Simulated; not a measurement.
# SiH₄ (singlet): one geometry, many settings at scale of all distances = 1.288

What do other methods and options give for SiH₄ (singlet) at this geometry, and how long do they take?

Method: the settings change from run to run; program: unnamed code, Gaussian basis.

17 further runs of the same task are left out: 1 for a known fault of the program, 12 that didn't finish, 4 set aside as unsound or not needed.

## (1) What is computed

The geometry derives from a PBE0/def2-TZVP stationary point (not a proven minimum). All distances are scaled together.

5 atoms, charge 0, spin multiplicity 1.

Atoms are counted from 1 here; the program's logs count them from 0.

No contacts short enough for the rule that draws bonds.

## (2) CCSD/6-31++G**

File in.yaml:

```yaml
crystal:
  periodic: [false, false, false]
  atoms:
    - {symbol: Si, position_ang: [0.000000, 0.000000, 0.000000]}
    - {symbol: H, position_ang: [1.102335, 1.106064, 1.103598]}
    - {symbol: H, position_ang: [-1.107102, -1.100498, 1.104390]}
    - {symbol: H, position_ang: [-1.100893, 1.101929, -1.109160]}
    - {symbol: H, position_ang: [1.105659, -1.107494, -1.098827]}
basis:
  gaussian: {orbitals: "6-31++G**"}
magnetization: {spin_polarized: true, initial_magnetization: 0}
hamiltonian: {xc: {name: PBE}}
correlation: {method: ccsd, electrons: all}
scf: {lower_state_search: off}
```

Command:

```console
$ dft run in.yaml --threads 1 --pin off --events-out ev --progress --plain --max-ram 2393MiB
```

What it wrote:

```text
Functional definition: PBE
  name "PBE"
  cite "Perdew, Burke & Ernzerhof, Phys. Rev. Lett. 77, 3865 (1996) doi:10.1103/PhysRevLett.77.3865"
  parent pbe
  parameter kappa = 0.804
  parameter beta = 0.06672455060314922
  exchange = pbe_x(kappa = kappa, mu = beta*pi^2/3)
  correlation = pbe_c(beta = beta)
these checks for a lower state are left out or cut short: stability, starts, cluster_reference, orbital_swaps, neighbouring_geometries, increment
421 factors; integrals over basis functions are off by at most 4.1e-4 eV
mean field evaluation 1: about -7933.7169 eV, gradient 5.7e0 eV
mean field evaluation 2: about -7933.7119 eV, gradient 5.7e0 eV
mean field evaluation 4: about -7933.9586 eV, gradient 2.2e0 eV
mean field evaluation 8: about -7934.0015 eV, gradient 1.2e-3 eV
mean field -7934.00146442 eV, -291.5691759579 hartree, gradient 3.9e-6 eV, S^2 0.000000; 0 other end points of the search recorded, 0 dependent functions left out
reference -7919.80224505 eV, -291.0473642709 hartree; 9, 9 occupied and 38, 38 virtual orbitals, 421 factors
second order -3.73839028 eV of doubles, -0.39282169 eV of singles
cycle   1  -4.56250539 eV  change   -4.4e-1 eV  update   7.3e-2
cycle   2  -4.86430217 eV  change   -3.0e-1 eV  update   3.2e-2
cycle   3  -4.88344141 eV  change   -1.9e-2 eV  update   5.9e-3
cycle   4  -4.88504508 eV  change   -1.6e-3 eV  update   1.7e-3
cycle   5  -4.88484091 eV  change    2.0e-4 eV  update   5.6e-4
cycle   6  -4.88479481 eV  change    4.6e-5 eV  update   2.3e-4
cycle   7  -4.88481034 eV  change   -1.6e-5 eV  update   7.0e-5
cycle   8  -4.88484954 eV  change   -3.9e-5 eV  update   1.8e-5
cycle   9  -4.88484597 eV  change    3.6e-6 eV  update   3.8e-6
Total energy: -7924.68709102 eV, -291.2268790493 hartree
Checks for a lower state left out: stability, starts, cluster_reference, orbital_swaps, neighbouring_geometries, increment
```

Wall time 0.88 s (1 thread of Intel Xeon Platinum 8488C, shared host).

From the report: ⟨S²⟩ of the determinant 0.000 (pure singlet: 0.00); correlation -4.8848 eV; T1 0.016; largest double amplitude 0.04. The orbitals are Kohn-Sham ones, so correlation energy and T1 don't compare with those on Hartree-Fock orbitals.

## (3) CASCI(2,9)/6-31G

in.yaml: that of step 2 with these lines changed.

```diff
@@ -9,6 +9,3 @@
 basis:
-  gaussian: {orbitals: "6-31++G**"}
-magnetization: {spin_polarized: true, initial_magnetization: 0}
-hamiltonian: {xc: {name: PBE}}
-correlation: {method: ccsd, electrons: all}
-scf: {lower_state_search: off}
+  gaussian: {orbitals: 6-31G}
+correlation: {active_space: {window: {electrons: 2, orbitals: 9}, fixed_orbitals: true}}
```

Same command.

What it wrote:

```text
Functional definition: HF
  name "HF"
  cite "Fock, Z. Phys. 61, 126 (1930) doi:10.1007/BF01340294"
  parent pbe
  exchange = exact_x
  correlation = 0
268 factors; integrals over basis functions are off by at most 1.9e-4 eV
mean field evaluation 1: about -7919.0392 eV, gradient 6.3e0 eV
mean field evaluation 2: about -7919.0378 eV, gradient 6.3e0 eV
mean field evaluation 4: about -7919.3055 eV, gradient 5.1e-1 eV
mean field evaluation 8: about -7919.3077 eV, gradient 2.7e-7 eV
mean field -7919.30767275 eV, -291.0291890742 hartree, gradient 5.4e-6 eV, S^2 0.000000; 0 other end points of the search recorded, 0 dependent functions left out
reference -7919.30767275 eV, -291.0291890742 hartree; 9, 9 occupied and 12, 12 virtual orbitals, 268 factors
state -7919.52751116 eV, -291.0372679866 hartree
WARN: the results are in doubt because the space or a class takes a part of the degenerate orbitals at -11.6860 eV
Total energy: -7919.52751116 eV, -291.0372679866 hartree
In doubt: the space or a class takes a part of the degenerate orbitals at -11.6860 eV
```

Wall time 0.09 s (1 thread of Intel Xeon Platinum 8488C, shared host).

From the report: 33 determinants; active occupations 1.98, 0.01, 0.01, 0.00, 0.00, 0.00, 0.00, 0.00, 0.00. The program marks this result as in doubt; its last lines say why.

## (4) CCSD on RHF/6-31++G**

in.yaml: that of step 3 with these lines changed.

```diff
@@ -9,3 +9,4 @@
 basis:
-  gaussian: {orbitals: 6-31G}
-correlation: {active_space: {window: {electrons: 2, orbitals: 9}, fixed_orbitals: true}}
+  gaussian: {orbitals: "6-31++G**"}
+magnetization: {spin_polarized: false}
+correlation: {method: ccsd, electrons: outside_noble_gas}
```

Same command.

What it wrote, cut to the lines that bear on the results:

```text
Functional definition: HF
  name "HF"
  cite "Fock, Z. Phys. 61, 126 (1930) doi:10.1007/BF01340294"
  parent pbe
[...]
421 factors; integrals over basis functions are off by at most 4.1e-4 eV
[...]
mean field -7920.27485583 eV, -291.0647323966 hartree, gradient 2.5e-6 eV, S^2 0.000000; 0 other end points of the search recorded, 0 dependent functions left out
5 core orbitals not correlated: weight in the atoms' cores, before any rotation towards them, 1.000 or more for the frozen orbitals, at most 0.000 for the correlated occupied ones
reference -7920.27485583 eV, -291.0647323966 hartree; 4, 4 occupied and 38, 38 virtual orbitals, 421 factors
second order -3.14829813 eV of doubles, -0.00000000 eV of singles
cycle   1  -3.74781860 eV  change   -6.0e-1 eV  update   8.0e-2
[...]
cycle   9  -4.13456021 eV  change    6.2e-6 eV  update   2.2e-6
Total energy: -7924.40941604 eV, -291.2166746817 hartree
```

It took 0.3 s on 1 thread of Intel Xeon Platinum 8488C, shared host.

From the report: correlation -4.1346 eV; T1 0.015; largest double amplitude 0.04.

## (5) CASSCF(2,5)/cc-pVDZ

in.yaml: that of step 4 with these lines changed.

```diff
@@ -9,4 +9,3 @@
 basis:
-  gaussian: {orbitals: "6-31++G**"}
-magnetization: {spin_polarized: false}
-correlation: {method: ccsd, electrons: outside_noble_gas}
+  gaussian: {orbitals: cc-pVDZ}
+correlation: {active_space: {window: {electrons: 2, orbitals: 5}, states: [{multiplicity: 1, weights: [1, 0.5, 1, 0.5]}, {multiplicity: 3, weights: [1]}]}}
```

The command is unchanged.

What it wrote:

```text
Functional definition: HF
  name "HF"
  cite "Fock, Z. Phys. 61, 126 (1930) doi:10.1007/BF01340294"
  parent pbe
  exchange = exact_x
  correlation = 0
717 factors; integrals over basis functions are off by at most 1.1e-7 eV
mean field evaluation 1: about -7920.4040 eV, gradient 8.6e0 eV
mean field evaluation 2: about -7920.4044 eV, gradient 8.6e0 eV
mean field evaluation 4: about -7920.8712 eV, gradient 6.8e-1 eV
mean field evaluation 8: about -7920.8730 eV, gradient 1.8e-5 eV
mean field -7920.87301198 eV, -291.0867142299 hartree, gradient 2.6e-6 eV, S^2 0.000000; 0 other end points of the search recorded, 0 dependent functions left out
reference -7920.87301198 eV, -291.0867142299 hartree; 9, 9 occupied and 29, 29 virtual orbitals, 717 factors
state -7921.27750124 eV, -291.1015789358 hartree
state -7913.99514016 eV, -290.8339571022 hartree
state -7913.34327932 eV, -290.8100016582 hartree
state -7913.32555490 eV, -290.8093502980 hartree
state -7916.46522712 eV, -290.9247311240 hartree
Total energy: -7916.18658880 eV, -290.9144913545 hartree
```

Run time: 1.5 s. Hardware: 1 thread of Intel Xeon Platinum 8488C, shared host.

From the report: 25 determinants; active occupations (of the averaged states) 1.21, 0.36, 0.25, 0.13, 0.06.

## (6) CCSD on RHF/def2-TZVP

in.yaml: that of step 5 with these lines changed.

```diff
@@ -9,3 +9,5 @@
 basis:
-  gaussian: {orbitals: cc-pVDZ}
-correlation: {active_space: {window: {electrons: 2, orbitals: 5}, states: [{multiplicity: 1, weights: [1, 0.5, 1, 0.5]}, {multiplicity: 3, weights: [1]}]}}
+  gaussian: {orbitals: def2-TZVP, fitting: {mean_field: def2-universal-jkfit}}
+magnetization: {spin_polarized: false}
+correlation: {method: ccsd, electrons: outside_noble_gas}
+scf: {lower_state_search: full}
```

Launched as before.

What it wrote, cut to the lines that bear on the results:

```text
Functional definition: HF
  name "HF"
  cite "Fock, Z. Phys. 61, 126 (1930) doi:10.1007/BF01340294"
  parent pbe
[...]
200 factors; integrals over basis functions are off by at most 9.4e-1 eV
[...]
mean field -7921.10162615 eV, -291.0951156454 hartree, gradient 1.8e-6 eV, S^2 0.000000; 0 other end points of the search recorded, 0 dependent functions left out
5 core orbitals not correlated: weight in the atoms' cores, before any rotation towards them, 1.000 or more for the frozen orbitals, at most 0.000 for the correlated occupied ones
reference -7921.10162615 eV, -291.0951156454 hartree; 4, 4 occupied and 52, 52 virtual orbitals, 200 factors
second order -3.76628953 eV of doubles, -0.00000000 eV of singles
cycle   1  -4.46914380 eV  change   -7.0e-1 eV  update   8.3e-2
[...]
cycle   9  -4.86071724 eV  change    5.6e-6 eV  update   1.7e-6
Total energy: -7925.96234339 eV, -291.2737437093 hartree
```

It took 0.3 s on 1 thread of Intel Xeon Platinum 8488C, shared host.

From the report: correlation -4.8607 eV; T1 0.017; largest double amplitude 0.06.

## (7) MRCISD+Q(relaxed)(2,4)/cc-pVDZ

in.yaml: that of step 6 with these lines changed.

```diff
@@ -9,5 +9,3 @@
 basis:
-  gaussian: {orbitals: def2-TZVP, fitting: {mean_field: def2-universal-jkfit}}
-magnetization: {spin_polarized: false}
-correlation: {method: ccsd, electrons: outside_noble_gas}
-scf: {lower_state_search: full}
+  gaussian: {orbitals: cc-pVDZ}
+correlation: {method: fic_mrcisd_q_relaxed, electrons: outside_noble_gas, active_space: {window: {electrons: 2, orbitals: 4}}}
```

Launched as before.

What it wrote, cut to the lines that bear on the results:

```text
Functional definition: HF
  name "HF"
  cite "Fock, Z. Phys. 61, 126 (1930) doi:10.1007/BF01340294"
  parent pbe
[...]
361 factors; integrals over basis functions are off by at most 8.4e-4 eV
[...]
mean field -7920.87302030 eV, -291.0867145356 hartree, gradient 2.7e-6 eV, S^2 0.000000; 0 other end points of the search recorded, 0 dependent functions left out
reference -7920.87302030 eV, -291.0867145356 hartree; 9, 9 occupied and 29, 29 virtual orbitals, 361 factors
state -7921.69324795 eV, -291.1168573456 hartree
contracted CI cycle   1: correlation 0.00000000 eV, 0.0000000000 hartree, residual 1.26e1 eV
contracted CI cycle   2: correlation -3.22871141 eV, -0.1186529559 hartree, residual 2.88e0 eV
contracted CI cycle   3: correlation -3.43772603 eV, -0.1263341016 hartree, residual 1.16e0 eV
contracted CI cycle   4: correlation -3.46721130 eV, -0.1274176652 hartree, residual 4.81e-1 eV
contracted CI cycle   5: correlation -3.47220731 eV, -0.1276012650 hartree, residual 2.07e-1 eV
contracted CI cycle   6: correlation -3.47321626 eV, -0.1276383432 hartree, residual 8.81e-2 eV
contracted CI cycle   7: correlation -3.47343540 eV, -0.1276463965 hartree, residual 4.05e-2 eV
contracted CI cycle   8: correlation -3.47347793 eV, -0.1276479596 hartree, residual 1.72e-2 eV
contracted CI cycle   9: correlation -3.47348485 eV, -0.1276482140 hartree, residual 7.66e-3 eV
contracted CI cycle  10: correlation -3.47348599 eV, -0.1276482556 hartree, residual 3.45e-3 eV
contracted CI cycle  11: correlation -3.47348622 eV, -0.1276482641 hartree, residual 1.46e-3 eV
contracted CI cycle  12: correlation -3.47348626 eV, -0.1276482657 hartree, residual 5.55e-4 eV
state -7921.69324795 eV, -291.1168573456 hartree; corrected -7925.52344131 eV, -291.2576143555 hartree
Total energy: -7925.52344131 eV, -291.2576143555 hartree
```

It took 0.91 s on 1 thread of Intel Xeon Platinum 8488C, shared host.

From the report: 16 determinants; active occupations 1.94, 0.05, 0.00, 0.00.

## (8) CCSDT(Q) on UHF/6-31G*

in.yaml: that of step 7 with these lines changed.

```diff
@@ -9,3 +9,4 @@
 basis:
-  gaussian: {orbitals: cc-pVDZ}
-correlation: {method: fic_mrcisd_q_relaxed, electrons: outside_noble_gas, active_space: {window: {electrons: 2, orbitals: 4}}}
+  gaussian: {orbitals: "6-31G*", fitting: {mean_field: def2-universal-jkfit}}
+magnetization: {spin_polarized: true, initial_magnetization: 0}
+correlation: {method: ccsdt_q, electrons: valence}
```

The command is unchanged.

What it wrote, cut to the lines that bear on the results:

```text
Functional definition: HF
  name "HF"
  cite "Fock, Z. Phys. 61, 126 (1930) doi:10.1007/BF01340294"
  parent pbe
[...]
200 factors; integrals over basis functions are off by at most 1.3e-1 eV
[...]
mean field -7920.06608003 eV, -291.0570600276 hartree, gradient 4.6e-7 eV, S^2 0.000000; 2 other end points of the search recorded, 0 dependent functions left out
5 core orbitals not correlated: weight in the atoms' cores, before any rotation towards them, 1.000 or more for the frozen orbitals, at most 0.000 for the correlated occupied ones
reference -7920.06608003 eV, -291.0570600276 hartree; 4, 4 occupied and 18, 18 virtual orbitals, 200 factors
second order -2.69421796 eV of doubles, -0.00000000 eV of singles
cycle   1  -3.33846738 eV  change   -6.4e-1 eV  update   9.3e-2
[...]
cycle  14  -3.92755667 eV  change    3.3e-7 eV  update   1.1e-7
perturbative correction -0.00402989 eV, -0.0001480958 hartree
Total energy: -7923.99766659 eV, -291.2015431686 hartree
```

Run time: 2 s. Hardware: 1 thread of Intel Xeon Platinum 8488C, shared host.

From the report: ⟨S²⟩ of the determinant 0.000 (pure singlet: 0.00); correlation -3.9316 eV; T1 0.016; largest double amplitude 0.08.

## (9) MRCISD+Q(6,3)/6-31G*

in.yaml: that of step 8 with these lines changed.

```diff
@@ -9,4 +9,4 @@
 basis:
-  gaussian: {orbitals: "6-31G*", fitting: {mean_field: def2-universal-jkfit}}
-magnetization: {spin_polarized: true, initial_magnetization: 0}
-correlation: {method: ccsdt_q, electrons: valence}
+  gaussian: {orbitals: "6-31G*"}
+hamiltonian: {pseudopotentials: {relativity: scalar}}
+correlation: {method: fic_mrcisd_q, electrons: outside_noble_gas, active_space: {window: {electrons: 6, orbitals: 3}}}
```

The command is unchanged.

What it wrote, cut to the lines that bear on the results:

```text
Functional definition: HF
  name "HF"
  cite "Fock, Z. Phys. 61, 126 (1930) doi:10.1007/BF01340294"
  parent pbe
[...]
293 factors; integrals over basis functions are off by at most 6.2e-4 eV
[...]
mean field -7934.86235051 eV, -291.6008129383 hartree, gradient 1.0e-6 eV, S^2 0.000000; 0 other end points of the search recorded, 0 dependent functions left out
reference -7934.86235051 eV, -291.6008129383 hartree; 9, 9 occupied and 18, 18 virtual orbitals, 293 factors
state -7934.86235051 eV, -291.6008129383 hartree
contracted CI cycle   1: correlation 0.00000000 eV, 0.0000000000 hartree, residual 1.16e1 eV
contracted CI cycle   2: correlation -3.23024867 eV, -0.1187094492 hartree, residual 2.79e0 eV
contracted CI cycle   3: correlation -3.48632176 eV, -0.1281199615 hartree, residual 8.97e-1 eV
contracted CI cycle   4: correlation -3.50747822 eV, -0.1288974472 hartree, residual 1.98e-1 eV
contracted CI cycle   5: correlation -3.50862365 eV, -0.1289395408 hartree, residual 5.71e-2 eV
contracted CI cycle   6: correlation -3.50873729 eV, -0.1289437171 hartree, residual 1.92e-2 eV
contracted CI cycle   7: correlation -3.50874767 eV, -0.1289440985 hartree, residual 6.39e-3 eV
contracted CI cycle   8: correlation -3.50874879 eV, -0.1289441398 hartree, residual 1.98e-3 eV
contracted CI cycle   9: correlation -3.50874888 eV, -0.1289441429 hartree, residual 5.02e-4 eV
state -7934.86235051 eV, -291.6008129383 hartree; corrected -7938.79304257 eV, -291.7452632073 hartree
WARN: 3 active orbitals are nearly empty or full. The corrections depend on them more than the energy does, and are more stable in an active space without them
Total energy: -7938.79304257 eV, -291.7452632073 hartree
Relativity: scalar
```

Wall time 0.33 s (1 thread of Intel Xeon Platinum 8488C, shared host).

From the report: 1 determinant; active occupations 2.00, 2.00, 2.00. 

## (10) CASSCF(8,4)/cc-pVDZ

in.yaml: that of step 9 with these lines changed.

```diff
@@ -9,4 +9,4 @@
 basis:
-  gaussian: {orbitals: "6-31G*"}
-hamiltonian: {pseudopotentials: {relativity: scalar}}
-correlation: {method: fic_mrcisd_q, electrons: outside_noble_gas, active_space: {window: {electrons: 6, orbitals: 3}}}
+  gaussian: {orbitals: cc-pVDZ}
+correlation: {active_space: {window: {electrons: 8, orbitals: 4}}}
+accuracy: high
```

Launched as before.

What it wrote:

```text
Functional definition: HF
  name "HF"
  cite "Fock, Z. Phys. 61, 126 (1930) doi:10.1007/BF01340294"
  parent pbe
  exchange = exact_x
  correlation = 0
802 factors; integrals over basis functions are off by at most 2.9e-9 eV
mean field evaluation 1: about -7920.4010 eV, gradient 8.6e0 eV
mean field evaluation 2: about -7920.4033 eV, gradient 8.6e0 eV
mean field evaluation 4: about -7920.8709 eV, gradient 6.8e-1 eV
mean field evaluation 8: about -7920.8730 eV, gradient 6.1e-5 eV
mean field -7920.87301199 eV, -291.0867142301 hartree, gradient 5.1e-9 eV, S^2 0.000000; 0 other end points of the search recorded, 0 dependent functions left out
reference -7920.87301199 eV, -291.0867142301 hartree; 9, 9 occupied and 29, 29 virtual orbitals, 802 factors
state -7920.87301199 eV, -291.0867142301 hartree
Total energy: -7920.87301199 eV, -291.0867142301 hartree
```

Run time: 0.42 s. Hardware: 1 thread of Intel Xeon Platinum 8488C, shared host.

From the report: 1 determinant; active occupations 2.00, 2.00, 2.00, 2.00. 

## (11) All runs side by side

Where basis and cores are those of an earlier RCCSDT(Q)/cc-pVDZ run (-7925.5120 eV), and the state is the same kind, the miss against it is given. † marks a result that the program doubts.

```csv
level,correlated,functions,energy (eV),from RCCSDT(Q) (meV),time
CCSD/6-31++G** (on PBE orbitals),all,47,-7924.6871,,0.88 s
"CASCI(2,9)/6-31G †",,21,-7919.5275,,0.09 s
CCSD on RHF/6-31++G**,outside noble gas,47,-7924.4094,,0.3 s
"CASSCF(2,5)/cc-pVDZ (mean of several states)",,38,-7916.1866,,1.5 s
CCSD on RHF/def2-TZVP,outside noble gas,61,-7925.9623,,0.3 s
"MRCISD+Q(relaxed)(2,4)/cc-pVDZ",outside noble gas,38,-7925.5234,-11.5,0.91 s
CCSDT(Q) on UHF/6-31G*,valence,27,-7923.9977,,2 s
"MRCISD+Q(6,3)/6-31G* (relativity set) †",outside noble gas,27,-7938.7930,,0.33 s
"CASSCF(8,4)/cc-pVDZ",,38,-7920.8730,4639.0,0.42 s
```

## (12) Outcome

| quantity | value |
| --- | --- |
| runs | 9 |
| quickest | CASCI(2,9)/6-31G †, 0.09 s |
| slowest | CCSDT(Q) on UHF/6-31G*, 2 s |

Total energies in different bases, with other cores or another treatment of relativity can't be set against each other. CCSDT(Q) on UHF/6-31G* took 23 times as long as CASCI(2,9)/6-31G †; the jobs differ in more than the method. Hartree-Fock, CASSCF and CASCI lack dynamic correlation by design.
